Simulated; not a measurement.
Results of B3LYP (VWN-RPA form) (PAW) for rock-salt SrS.

Settings: plane-wave cutoff 460 eV, 8×8×8 k mesh, Fermi–Dirac smearing 0.01 eV, scalar-relativistic PAW data made under PBE.

Computed at the level's own relaxed cell.

**Question.** Predict the bulk modulus, Γ–Γ gap, equilibrium lattice constant a and pressure derivative B′ of the bulk modulus.

**Answer.** 
bulk modulus: 48.4 GPa
Γ–Γ gap: 4.94 eV
equilibrium lattice constant a: 6.105 Å
pressure derivative B′ of the bulk modulus: 4.3

Measured, for comparison: lattice constant a 6.024 Å (temperature not stated, no zero-point or thermal correction; as tabulated in Roshan et al. (2021), arXiv:2110.13857). Computed (rounded) less measured: lattice constant a +1.3 %.

Spin–orbit coupling is not included.

The program is a quantum-chemistry and plane-wave code.
